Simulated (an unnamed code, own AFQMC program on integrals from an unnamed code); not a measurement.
# AlN+ (quartet): quantum Monte Carlo beside coupled cluster, cc-pVQZ

How near does AFQMC come to the top of the ladder for AlN+ (quartet)?

Program: unnamed code, Gaussian basis, and an in-house AFQMC program on its integrals; all values are calculated. Level of theory: cc-pVQZ, frozen cores. These are calculated values, not measurements.

Plan: PBE (unrestricted); CCSD(T) on UHF; r2SCAN (unrestricted); PBE0 (unrestricted); B3LYP (unrestricted); wB97M-V (unrestricted); B2PLYP (unrestricted); CCSDT(Q) on UHF; Phaseless AFQMC, CISD trial on UHF; Phaseless AFQMC, single-determinant trial on UHF; Free-projection AFQMC, CISD trial on UHF.

## 1. What is computed

The geometry is a PBE0/def2-TZVP stationary point (not a proven minimum) of the parent state, kept for this charge and spin.

2 atoms, charge 1, spin multiplicity 4.

Atoms are counted from 1 here; the program's logs count them from 0.

Bond lengths: Al1–N2 1.789 Å.

## 2. PBE (unrestricted)

The input, in.yaml:

```yaml
crystal:
  periodic: [false, false, false]
  atoms:
    - {symbol: Al, position_ang: [0.000000, 0.000000, 0.000000]}
    - {symbol: N, position_ang: [0.000000, 0.000000, 1.789283]}
basis:
  gaussian: {orbitals: cc-pVQZ}
total_charge: 1
magnetization: {spin_polarized: true, initial_magnetization: 3}
hamiltonian: {xc: {name: PBE}}
output: {orbitals: {seedname: orbitals}}
```

The run is started by

```bash
$ dft run in.yaml --threads 1 --pin off --events-out ev --progress --plain --max-ram 5632MiB --backend cpu
```

The program printed:

```text
Functional definition: PBE
  name "PBE"
  cite "Perdew, Burke & Ernzerhof, Phys. Rev. Lett. 77, 3865 (1996) doi:10.1103/PhysRevLett.77.3865"
  parent pbe
  parameter kappa = 0.804
  parameter beta = 0.06672455060314922
  exchange = pbe_x(kappa = kappa, mu = beta*pi^2/3)
  correlation = pbe_c(beta = beta)
478 factors; their error is unknown
mean field evaluation 1: about -8057.2163 eV, gradient 5.1e1 eV
mean field evaluation 2: about -7968.3899 eV, gradient 9.2e1 eV
mean field evaluation 4: about -8068.7700 eV, gradient 1.2e1 eV
mean field evaluation 8: about -8069.7840 eV, gradient 5.8e-2 eV
mean field evaluation 16: about -8069.7581 eV, gradient 4.1e-5 eV
a density is far from that of the atoms, so the factors are made again for it
692 factors; integrals over basis functions are off by at most 8.7e-4 eV
mean field -8069.75806764 eV, -296.5581391072 hartree, gradient 8.8e-6 eV, S^2 3.755069; 0 other end points of the search recorded, 0 dependent functions left out
reference -8069.75810456 eV, -296.5581404640 hartree; 11, 8 occupied and 103, 106 virtual orbitals, 692 factors
Total energy: -8069.75810456 eV, -296.5581404640 hartree
```

It took 2.3 s on 1 thread of AMD EPYC 7R13 (Zen 3), shared host; peak memory 2 GiB.

From the report: ⟨S²⟩ of the determinant 3.755 (pure quartet: 3.75).

## 3. CCSD(T) on UHF

Changes to in.yaml since step 2:

```diff
@@ -9,3 +9,2 @@
 magnetization: {spin_polarized: true, initial_magnetization: 3}
-hamiltonian: {xc: {name: PBE}}
-output: {orbitals: {seedname: orbitals}}
+correlation: {method: ccsd_t, electrons: outside_noble_gas, hamiltonian_folder: ham}
```

The run is started by

```bash
$ dft run in.yaml --threads 1 --pin off --events-out ev --progress --plain --max-ram 16896MiB --backend cuda --devices 0, --max-vram 18GiB
```

The program printed (excerpt; [...] marks lines left out):

```text
Functional definition: HF
  name "HF"
  cite "Fock, Z. Phys. 61, 126 (1930) doi:10.1007/BF01340294"
  parent pbe
[...]
692 factors; integrals over basis functions are off by at most 8.7e-4 eV
[...]
mean field -8055.67188699 eV, -296.0404815163 hartree, gradient 1.2e-6 eV, S^2 3.800202; 7 other end points of the search recorded, 0 dependent functions left out
determinant -8055.67188699 eV, -296.0404815163 hartree, with singles and doubles -8060.73955595 eV, -296.2267149158 hartree
determinant -8053.98147158 eV, -295.9783598958 hartree, with singles and doubles -8058.92415230 eV, -296.1600000621 hartree
6 core orbitals not correlated: weight in the atoms' cores, before any rotation towards them, 1.000 or more for the frozen orbitals, at most 0.000 for the correlated occupied ones
reference -8055.67188699 eV, -296.0404815163 hartree; 5, 2 occupied and 103, 106 virtual orbitals, 692 factors
second order -4.34731443 eV of doubles, -0.00000000 eV of singles
cycle   1  -4.93704586 eV  change   -5.4e-1 eV  update   2.3e-2
[...]
cycle  11  -4.96052574 eV  change   -2.0e-6 eV  update   4.9e-6
perturbative correction -0.19985663 eV, -0.0073445957 hartree
Total energy: -8060.83226935 eV, -296.2301220704 hartree
```

Run time: 4.6 s. Hardware: 1 × NVIDIA H100 80GB HBM3 with 1 thread of AMD EPYC 7R13 (Zen 3), shared host; peak host memory 2 GiB.

From the report: ⟨S²⟩ of the determinant 3.800 (pure quartet: 3.75); correlation -5.1604 eV; T1 0.026; largest double amplitude 0.06.

This run also writes the integrals to the folder ham.

## 4. r2SCAN (unrestricted)

Changes to in.yaml since step 3:

```diff
@@ -9,2 +9,2 @@
 magnetization: {spin_polarized: true, initial_magnetization: 3}
-correlation: {method: ccsd_t, electrons: outside_noble_gas, hamiltonian_folder: ham}
+hamiltonian: {xc: {name: r2SCAN}}
```

The run is started by

```bash
$ dft run in.yaml --threads 1 --pin off --events-out ev --progress --plain --max-ram 5632MiB --backend cpu
```

The program printed:

```text
Functional definition: r2SCAN
  name "r2SCAN"
  cite "Furness, Kaplan, Ning, Perdew & Sun, J. Phys. Chem. Lett. 11, 8208 (2020) doi:10.1021/acs.jpclett.0c02405"
  cite "Furness, Kaplan, Ning, Perdew & Sun, J. Phys. Chem. Lett. 11, 9248 (2020) doi:10.1021/acs.jpclett.0c03077"
  parent r2scan
  parameter k0 = 0.174
  parameter k1 = 0.065
  parameter a1 = 4.9479
  exchange = r2scan_x(k0 = k0, k1 = k1, a1 = a1)
  correlation = r2scan_c
478 factors; their error is unknown
mean field evaluation 1: about -8063.2235 eV, gradient 4.6e1 eV
mean field evaluation 2: about -7985.6480 eV, gradient 8.8e1 eV
mean field evaluation 4: about -8073.4180 eV, gradient 6.7e0 eV
mean field evaluation 8: about -8073.7055 eV, gradient 7.5e-2 eV
mean field evaluation 16: about -8073.6784 eV, gradient 6.9e-5 eV
mean field -8073.67836265 eV, -296.7022072917 hartree, gradient 6.9e-5 eV, S^2 3.762683; 1 other end points of the search recorded, 0 dependent functions left out
reference -8073.67837564 eV, -296.7022077691 hartree; 11, 8 occupied and 103, 106 virtual orbitals, 478 factors
Total energy: -8073.67837564 eV, -296.7022077691 hartree
```

Wall time 2.7 s (1 thread of AMD EPYC 7R13 (Zen 3), shared host); peak memory 2 GiB.

From the report: ⟨S²⟩ of the determinant 3.763 (pure quartet: 3.75).

## 5. PBE0 (unrestricted)

Changes to in.yaml since step 4:

```diff
@@ -9,2 +9,3 @@
 magnetization: {spin_polarized: true, initial_magnetization: 3}
-hamiltonian: {xc: {name: r2SCAN}}
+hamiltonian: {xc: {name: PBE0}}
+output: {orbitals: {seedname: orbitals}}
```

The command is unchanged.

The program printed:

```text
Functional definition: PBE0
  name "PBE0"
  cite "Adamo & Barone, J. Chem. Phys. 110, 6158 (1999) doi:10.1063/1.478522"
  cite "Perdew, Burke & Ernzerhof, Phys. Rev. Lett. 77, 3865 (1996) doi:10.1103/PhysRevLett.77.3865"
  parent pbe
  parameter a = 0.25
  parameter kappa = 0.804
  parameter beta = 0.06672455060314922
  exchange = (1 - a)*pbe_x(kappa = kappa, mu = beta*pi^2/3) + a*exact_x
  correlation = pbe_c(beta = beta)
508 factors; their error is unknown
mean field evaluation 1: about -8061.0161 eV, gradient 4.3e1 eV
mean field evaluation 2: about -8011.0797 eV, gradient 8.4e1 eV
mean field evaluation 4: about -8070.2891 eV, gradient 3.3e0 eV
mean field evaluation 8: about -8070.3976 eV, gradient 1.2e-1 eV
mean field evaluation 16: about -8070.3976 eV, gradient 1.3e-5 eV
mean field -8070.39764246 eV, -296.5816430485 hartree, gradient 1.3e-5 eV, S^2 3.760634; 0 other end points of the search recorded, 0 dependent functions left out
reference -8070.39766975 eV, -296.5816440512 hartree; 11, 8 occupied and 103, 106 virtual orbitals, 508 factors
Total energy: -8070.39766975 eV, -296.5816440512 hartree
```

Wall time 1.4 s (1 thread of AMD EPYC 7R13 (Zen 3), shared host); peak memory 2 GiB.

From the report: ⟨S²⟩ of the determinant 3.761 (pure quartet: 3.75).

## 6. B3LYP (unrestricted)

Changes to in.yaml since step 5:

```diff
@@ -9,3 +9,2 @@
 magnetization: {spin_polarized: true, initial_magnetization: 3}
-hamiltonian: {xc: {name: PBE0}}
-output: {orbitals: {seedname: orbitals}}
+hamiltonian: {xc: {name: B3LYP}}
```

Same command.

The program printed (excerpt; [...] marks lines left out):

```text
Functional definition: B3LYP
  name "B3LYP"
  cite "Stephens, Devlin, Chabalowski & Frisch, J. Phys. Chem. 98, 11623 (1994) doi:10.1021/j100096a001"
  cite "Becke, Phys. Rev. A 38, 3098 (1988) doi:10.1103/PhysRevA.38.3098"
  cite "Lee, Yang & Parr, Phys. Rev. B 37, 785 (1988) doi:10.1103/PhysRevB.37.785"
  cite "Vosko, Wilk & Nusair, Can. J. Phys. 58, 1200 (1980) doi:10.1139/p80-159"
[...]
503 factors; their error is unknown
[...]
a density is far from that of the atoms, so the factors are made again for it
692 factors; integrals over basis functions are off by at most 8.7e-4 eV
mean field -8075.81259824 eV, -296.7806390031 hartree, gradient 7.4e-6 eV, S^2 3.759286; 0 other end points of the search recorded, 0 dependent functions left out
reference -8075.81278265 eV, -296.7806457799 hartree; 11, 8 occupied and 103, 106 virtual orbitals, 692 factors
Total energy: -8075.81278265 eV, -296.7806457799 hartree
```

It took 3 s on 1 thread of AMD EPYC 7R13 (Zen 3), shared host; peak memory 2 GiB.

From the report: ⟨S²⟩ of the determinant 3.759 (pure quartet: 3.75).

## 7. wB97M-V (unrestricted)

Changes to in.yaml since step 6:

```diff
@@ -9,2 +9,3 @@
 magnetization: {spin_polarized: true, initial_magnetization: 3}
-hamiltonian: {xc: {name: B3LYP}}
+hamiltonian: {xc: {name: wB97M-V}}
+output: {orbitals: {seedname: orbitals}}
```

Launched as before.

The program printed (excerpt; [...] marks lines left out):

```text
Functional definition: wB97M-V
  name "wB97M-V"
  cite "Mardirossian & Head-Gordon, J. Chem. Phys. 144, 214110 (2016) doi:10.1063/1.4952647"
  cite "Becke, J. Chem. Phys. 107, 8554 (1997) doi:10.1063/1.475007"
  cite "Vydrov & Van Voorhis, J. Chem. Phys. 133, 244103 (2010) doi:10.1063/1.3521275"
  # Of w^i u^j: cxij and so on, Table III.
[...]
  gx(w, u) = 1 - cx + cx01*u + cx10*w
  gss(w, u) = css00 + css04*u^4 + css10*w + css20*w^2 + css43*w^4*u^3
  gos(w, u) = cos00 + cos10*w + (cos20 + cos21*u)*w^2 + (cos60 + cos61*u)*w^6
[...]
      + integral(e_c_pw_mod_opposite_spin*gos(b97_w_opposite, b97_u_opposite)) + vv10(b, c)
485 factors; their error is unknown
129 factors; integrals over basis functions are off by at most 5.2e-5 eV
[...]
mean field -8074.54044658 eV, -296.7338882916 hartree, gradient 4.7e-5 eV, S^2 3.762442; 0 other end points of the search recorded, 0 dependent functions left out
reference -8074.54048570 eV, -296.7338897292 hartree; 11, 8 occupied and 103, 106 virtual orbitals, 485 factors
Total energy: -8074.54048570 eV, -296.7338897292 hartree
```

It took 4.1 s on 1 thread of AMD EPYC 7R13 (Zen 3), shared host; peak memory 2 GiB.

From the report: ⟨S²⟩ of the determinant 3.762 (pure quartet: 3.75).

## 8. B2PLYP (unrestricted)

Changes to in.yaml since step 7:

```diff
@@ -9,3 +9,3 @@
 magnetization: {spin_polarized: true, initial_magnetization: 3}
-hamiltonian: {xc: {name: wB97M-V}}
-output: {orbitals: {seedname: orbitals}}
+hamiltonian: {xc: {name: B2PLYP}}
+correlation: {electrons: outside_noble_gas}
```

Same command.

The program printed (excerpt; [...] marks lines left out):

```text
Functional definition: B2PLYP
  name "B2PLYP"
  cite "Grimme, J. Chem. Phys. 124, 034108 (2006) doi:10.1063/1.2148954"
  cite "Becke, Phys. Rev. A 38, 3098 (1988) doi:10.1103/PhysRevA.38.3098"
  cite "Lee, Yang & Parr, Phys. Rev. B 37, 785 (1988) doi:10.1103/PhysRevB.37.785"
[...]
692 factors; integrals over basis functions are off by at most 8.7e-4 eV
[...]
mean field -8069.67675363 eV, -296.5551508724 hartree, gradient 8.4e-7 eV, S^2 3.771355; 1 other end points of the search recorded, 0 dependent functions left out
6 core orbitals not correlated: weight in the atoms' cores, before any rotation towards them, 1.000 or more for the frozen orbitals, at most 0.000 for the correlated occupied ones
reference -8069.67686980 eV, -296.5551551416 hartree; 5, 2 occupied and 103, 106 virtual orbitals, 692 factors
second order -5.43825657 eV of doubles, -0.00000000 eV of singles
Total energy: -8071.14519907 eV, -296.6091152471 hartree
```

It took 2.8 s on 1 thread of AMD EPYC 7R13 (Zen 3), shared host; peak memory 2 GiB.

From the report: ⟨S²⟩ of the determinant 3.771 (pure quartet: 3.75).

(Continued in part 2 of 2.)
